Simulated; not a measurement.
**AlC₂ (quartet): RPA-PBE over vertical spin and charge gaps and displaced geometries, cc-pVDZ**

Aim: run AlC₂ (quartet) with these functionals over vertical spin and charge gaps and displaced geometries, and hold them against the top wave-function level at the same points.

Program: an electronic-structure code, Gaussian basis. Level of theory: cc-pVDZ, all electrons in the functionals, frozen cores in the correlation of double hybrids and RPA. These are calculated values, not measurements.

Plan: RPA-PBE, at charge 0, quartet; charge 0, doublet; charge 0, sextet; charge 1, triplet; charge 1, quintet; displaced geometry v1; displaced geometry v2.

28 further runs of the same task are left out: 2 for a known fault of the program, 14 that didn't finish, 12 set aside as unsound or not needed. Runs told in other sessions of the task aren't counted.

### 1 What is computed

The geometry is a PBE0/def2-TZVP stationary point (not a proven minimum).

3 atoms, charge 0, spin multiplicity 4.

Atoms are counted from 1 here; the program's logs count them from 0.

Bond lengths: C1–Al2 1.931 Å, Al2–C3 1.931 Å. Angles: C1–Al2–C3 180.0°.

No dispersion term is added.

The geometry shown and the zero of energy belong to the point charge 0, quartet. The yardstick, UCCSD(T), and other wave-function levels (R restricted, U unrestricted, valence and pair active spaces) come from earlier runs.

### 2 RPA-PBE, charge 0, quartet

Input file in.yaml:

```yaml
crystal:
  periodic: [false, false, false]
  atoms:
    - {symbol: C, position_ang: [0.000000, 0.000000, 1.931400]}
    - {symbol: Al, position_ang: [0.000000, 0.000000, 0.000000]}
    - {symbol: C, position_ang: [0.000000, 0.000000, -1.931400]}
basis:
  gaussian: {orbitals: cc-pVDZ}
magnetization: {spin_polarized: true, initial_magnetization: 3}
hamiltonian: {xc: {name: PBE}}
correlation: {method: rpa, electrons: outside_noble_gas}
```

Run with:

```
dft run in.yaml --threads 1 --pin off --events-out ev --progress --plain --max-ram 2393MiB
```

Standard output:

```text
Functional definition: PBE
  name "PBE"
  cite "Perdew, Burke & Ernzerhof, Phys. Rev. Lett. 77, 3865 (1996) doi:10.1103/PhysRevLett.77.3865"
  parent pbe
  parameter kappa = 0.804
  parameter beta = 0.06672455060314922
  exchange = pbe_x(kappa = kappa, mu = beta*pi^2/3)
  correlation = pbe_c(beta = beta)
448 factors; integrals over basis functions are off by at most 5.6e-4 eV
mean field evaluation 1: about -8648.2370 eV, gradient 2.5e1 eV
mean field evaluation 2: about -8648.2345 eV, gradient 2.5e1 eV
mean field evaluation 4: about -8652.5774 eV, gradient 5.1e0 eV
mean field evaluation 8: about -8651.4680 eV, gradient 7.5e0 eV
mean field evaluation 16: about -8653.0780 eV, gradient 1.1e0 eV
mean field evaluation 32: about -8653.1696 eV, gradient 2.4e-2 eV
mean field evaluation 64: about -8653.1692 eV, gradient 1.0e-2 eV
mean field evaluation 96: about -8652.8524 eV, gradient 1.9e-3 eV
mean field evaluation 128: about -8653.1249 eV, gradient 8.1e-1 eV
mean field evaluation 160: about -8652.6738 eV, gradient 1.8e-1 eV
mean field evaluation 192: about -8652.0339 eV, gradient 5.4e-1 eV
mean field evaluation 224: about -8652.5052 eV, gradient 5.5e0 eV
mean field evaluation 256: about -8652.8842 eV, gradient 1.0e0 eV
mean field evaluation 288: about -8647.4346 eV, gradient 1.7e1 eV
mean field -8653.48474529 eV, -318.0096988466 hartree, gradient 7.4e-7 eV, S^2 4.557388; 23 other end points of the search recorded, 0 dependent functions left out
7 core orbitals not correlated: weight in the atoms' cores, before any rotation towards them, 1.000 or more for the frozen orbitals, at most 0.000 for the correlated occupied ones
reference -8633.81058910 eV, -317.2866869423 hartree; 7, 4 occupied and 32, 35 virtual orbitals, 448 factors
Total energy: -8645.61298702 eV, -317.7204170661 hartree
```

Run time: 15 s. Hardware: 1 thread of Arm Neoverse V2, shared host.

From the report: ⟨S²⟩ of the determinant 4.557 (pure quartet: 3.75). The determinant of RPA-PBE (⟨S²⟩ 4.56) is far from a pure spin state, so its energy mixes those of several spin states; that is harmless only where they are near-degenerate.

### 3 RPA-PBE, charge 0, doublet

Changes to in.yaml since step 2:

```diff
@@ -8,3 +8,3 @@
   gaussian: {orbitals: cc-pVDZ}
-magnetization: {spin_polarized: true, initial_magnetization: 3}
+magnetization: {spin_polarized: true, initial_magnetization: 1}
 hamiltonian: {xc: {name: PBE}}
```

Launched as before.

Standard output, shortened:

```text
Functional definition: PBE
  name "PBE"
  cite "Perdew, Burke & Ernzerhof, Phys. Rev. Lett. 77, 3865 (1996) doi:10.1103/PhysRevLett.77.3865"
  parent pbe
[...]
448 factors; integrals over basis functions are off by at most 5.6e-4 eV
[...]
mean field -8653.80449307 eV, -318.0214493610 hartree, gradient 2.2e-6 eV, S^2 2.490884; 16 other end points of the search recorded, 0 dependent functions left out
7 core orbitals not correlated: weight in the atoms' cores, before any rotation towards them, 1.000 or more for the frozen orbitals, at most 0.000 for the correlated occupied ones
reference -8634.17210277 eV, -317.2999723249 hartree; 6, 5 occupied and 33, 34 virtual orbitals, 448 factors
Total energy: -8645.95210708 eV, -317.7328794983 hartree
```

Run time: 14 s. Hardware: 1 thread of Arm Neoverse V2, shared host.

From the report: ⟨S²⟩ of the determinant 2.491 (pure doublet: 0.75). The determinant of RPA-PBE (⟨S²⟩ 2.49) is far from a pure spin state, so its energy mixes those of several spin states; that is harmless only where they are near-degenerate.

From charge 0, quartet: -0.339 eV.

### 4 RPA-PBE, charge 0, sextet

Changes to in.yaml since step 3:

```diff
@@ -8,3 +8,3 @@
   gaussian: {orbitals: cc-pVDZ}
-magnetization: {spin_polarized: true, initial_magnetization: 1}
+magnetization: {spin_polarized: true, initial_magnetization: 5}
 hamiltonian: {xc: {name: PBE}}
```

Same command.

Standard output, shortened:

```text
Functional definition: PBE
  name "PBE"
  cite "Perdew, Burke & Ernzerhof, Phys. Rev. Lett. 77, 3865 (1996) doi:10.1103/PhysRevLett.77.3865"
  parent pbe
[...]
448 factors; integrals over basis functions are off by at most 5.6e-4 eV
[...]
mean field -8653.79985776 eV, -318.0212790163 hartree, gradient 1.3e-6 eV, S^2 8.760709; 2 other end points of the search recorded, 0 dependent functions left out
7 core orbitals not correlated: weight in the atoms' cores, before any rotation towards them, 1.000 or more for the frozen orbitals, at most 0.000 for the correlated occupied ones
reference -8634.79855439 eV, -317.3229939970 hartree; 8, 3 occupied and 31, 36 virtual orbitals, 448 factors
Total energy: -8646.01368993 eV, -317.7351426265 hartree
```

It took 1.8 s on 1 thread of Arm Neoverse V2, shared host.

From the report: ⟨S²⟩ of the determinant 8.761 (pure sextet: 8.75).

From charge 0, quartet: -0.401 eV.

### 5 RPA-PBE, charge 1, triplet

Changes to in.yaml since step 4:

```diff
@@ -8,3 +8,4 @@
   gaussian: {orbitals: cc-pVDZ}
-magnetization: {spin_polarized: true, initial_magnetization: 5}
+total_charge: 1
+magnetization: {spin_polarized: true, initial_magnetization: 2}
 hamiltonian: {xc: {name: PBE}}
```

The command is unchanged.

Standard output, shortened:

```text
Functional definition: PBE
  name "PBE"
  cite "Perdew, Burke & Ernzerhof, Phys. Rev. Lett. 77, 3865 (1996) doi:10.1103/PhysRevLett.77.3865"
  parent pbe
[...]
448 factors; integrals over basis functions are off by at most 5.6e-4 eV
[...]
mean field -8644.60245962 eV, -317.6832808691 hartree, gradient 2.8e-6 eV, S^2 3.361741; 31 other end points of the search recorded, 0 dependent functions left out
7 core orbitals not correlated: weight in the atoms' cores, before any rotation towards them, 1.000 or more for the frozen orbitals, at most 0.000 for the correlated occupied ones
reference -8626.83447277 eV, -317.0303193957 hartree; 6, 4 occupied and 33, 35 virtual orbitals, 448 factors
Total energy: -8636.88515204 eV, -317.3996750466 hartree
```

Wall time 26 s (1 thread of Arm Neoverse V2, shared host).

From the report: ⟨S²⟩ of the determinant 3.362 (pure triplet: 2.00). The determinant of RPA-PBE (⟨S²⟩ 3.36) is far from a pure spin state, so its energy mixes those of several spin states; that is harmless only where they are near-degenerate.

From charge 0, quartet: +8.728 eV.

### 6 RPA-PBE, charge 1, quintet

Changes to in.yaml since step 5:

```diff
@@ -9,3 +9,3 @@
 total_charge: 1
-magnetization: {spin_polarized: true, initial_magnetization: 2}
+magnetization: {spin_polarized: true, initial_magnetization: 4}
 hamiltonian: {xc: {name: PBE}}
```

Launched as before.

Standard output, shortened:

```text
Functional definition: PBE
  name "PBE"
  cite "Perdew, Burke & Ernzerhof, Phys. Rev. Lett. 77, 3865 (1996) doi:10.1103/PhysRevLett.77.3865"
  parent pbe
[...]
448 factors; integrals over basis functions are off by at most 5.6e-4 eV
[...]
mean field -8644.61431860 eV, -317.6837166784 hartree, gradient 7.7e-7 eV, S^2 6.011564; 14 other end points of the search recorded, 0 dependent functions left out
7 core orbitals not correlated: weight in the atoms' cores, before any rotation towards them, 1.000 or more for the frozen orbitals, at most 0.000 for the correlated occupied ones
reference -8624.91361811 eV, -316.9597292890 hartree; 7, 3 occupied and 32, 36 virtual orbitals, 448 factors
Total energy: -8637.25491790 eV, -317.4132636911 hartree
```

It took 8.5 s on 1 thread of Arm Neoverse V2, shared host.

From the report: ⟨S²⟩ of the determinant 6.012 (pure quintet: 6.00).

From charge 0, quartet: +8.358 eV.

### 7 RPA-PBE, displaced geometry v1

Input file in.yaml:

```yaml
crystal:
  periodic: [false, false, false]
  atoms:
    - {symbol: C, position_ang: [-0.015433, -0.009008, 1.953040]}
    - {symbol: Al, position_ang: [-0.016266, -0.025151, 0.010487]}
    - {symbol: C, position_ang: [0.031698, 0.034159, -1.963527]}
basis:
  gaussian: {orbitals: cc-pVDZ}
magnetization: {spin_polarized: true, initial_magnetization: 3}
hamiltonian: {xc: {name: PBE}}
correlation: {method: rpa, electrons: outside_noble_gas}
```

Same command.

Standard output, shortened:

```text
Functional definition: PBE
  name "PBE"
  cite "Perdew, Burke & Ernzerhof, Phys. Rev. Lett. 77, 3865 (1996) doi:10.1103/PhysRevLett.77.3865"
  parent pbe
[...]
448 factors; integrals over basis functions are off by at most 5.5e-4 eV
[...]
mean field -8653.49226703 eV, -318.0099752654 hartree, gradient 2.0e-6 eV, S^2 4.567497; 16 other end points of the search recorded, 0 dependent functions left out
7 core orbitals not correlated: weight in the atoms' cores, before any rotation towards them, 1.000 or more for the frozen orbitals, at most 0.000 for the correlated occupied ones
reference -8633.83808056 eV, -317.2876972350 hartree; 7, 4 occupied and 32, 35 virtual orbitals, 448 factors
Total energy: -8645.63446202 eV, -317.7212062577 hartree
```

Wall time 29 s (1 thread of Arm Neoverse V2, shared host).

From the report: ⟨S²⟩ of the determinant 4.567 (pure quartet: 3.75). The determinant of RPA-PBE (⟨S²⟩ 4.57) is far from a pure spin state, so its energy mixes those of several spin states; that is harmless only where they are near-degenerate.

From charge 0, quartet: -0.021 eV.

### 8 RPA-PBE, displaced geometry v2

Input file in.yaml:

```yaml
crystal:
  periodic: [false, false, false]
  atoms:
    - {symbol: C, position_ang: [0.084376, 0.005225, 1.926398]}
    - {symbol: Al, position_ang: [-0.080498, 0.013599, 0.006591]}
    - {symbol: C, position_ang: [-0.003878, -0.018825, -1.932989]}
basis:
  gaussian: {orbitals: cc-pVDZ}
magnetization: {spin_polarized: true, initial_magnetization: 3}
hamiltonian: {xc: {name: PBE}}
correlation: {method: rpa, electrons: outside_noble_gas}
```

Launched as before.

Standard output, shortened:

```text
Functional definition: PBE
  name "PBE"
  cite "Perdew, Burke & Ernzerhof, Phys. Rev. Lett. 77, 3865 (1996) doi:10.1103/PhysRevLett.77.3865"
  parent pbe
[...]
448 factors; integrals over basis functions are off by at most 5.5e-4 eV
[...]
mean field -8653.48496201 eV, -318.0097068112 hartree, gradient 1.8e-6 eV, S^2 4.556850; 17 other end points of the search recorded, 0 dependent functions left out
7 core orbitals not correlated: weight in the atoms' cores, before any rotation towards them, 1.000 or more for the frozen orbitals, at most 0.000 for the correlated occupied ones
reference -8633.81797245 eV, -317.2869582756 hartree; 7, 4 occupied and 32, 35 virtual orbitals, 448 factors
Total energy: -8645.61545508 eV, -317.7205077657 hartree
```

Run time: 23 s. Hardware: 1 thread of Arm Neoverse V2, shared host.

From the report: ⟨S²⟩ of the determinant 4.557 (pure quartet: 3.75). The determinant of RPA-PBE (⟨S²⟩ 4.56) is far from a pure spin state, so its energy mixes those of several spin states; that is harmless only where they are near-degenerate.

From charge 0, quartet: -0.002 eV.

### 9 Against the wave-function levels

No level is safe as a reference over these points; UCCSD(T) serves as a yardstick only. It comes from earlier runs at the same points. Energies in eV, counted from charge 0, quartet; blanks weren't run or aren't comparable.

```csv
level,quartet to doublet,quartet to sextet,ionisation to the triplet cation,ionisation to the quintet cation,displacement v1,displacement v2
UCCSD(T),-0.270,-0.433,8.376,8.397,-0.027,-0.010
RPA-PBE,-0.339,-0.401,8.728,8.358,-0.021,-0.002
```

Largest miss and mean time a point (UCCSD(T) took 18 s a point; shared hosts):

| level | largest miss (eV) | where | time a point |
| --- | --- | --- | --- |
| RPA-PBE | +0.352 | ionisation to the triplet cation | 17 s |

### 10 Results

```
                                  quantity                                         value
              quartet to doublet, UCCSD(T)                                     -0.270 eV
               quartet to sextet, UCCSD(T)                                     -0.433 eV
ionisation to the triplet cation, UCCSD(T)                                      8.376 eV
ionisation to the quintet cation, UCCSD(T)                                      8.397 eV
                 displacement v1, UCCSD(T)                                     -0.027 eV
                 displacement v2, UCCSD(T)                                     -0.010 eV
                     largest miss, RPA-PBE  +0.352 eV (ionisation to the triplet cation)
```

What this shows: RPA-PBE strays by up to 0.352 eV, at ionisation to the triplet cation. RPA-PBE clearly breaks the spin symmetry at some points (⟨S²⟩ up to 1.74 above the pure value), so energy there is bought with a mixed spin. Functionals and the yardstick converge differently with the basis, so part of each miss in cc-pVDZ is the basis. The yardstick itself may be off where one determinant is a poor start.
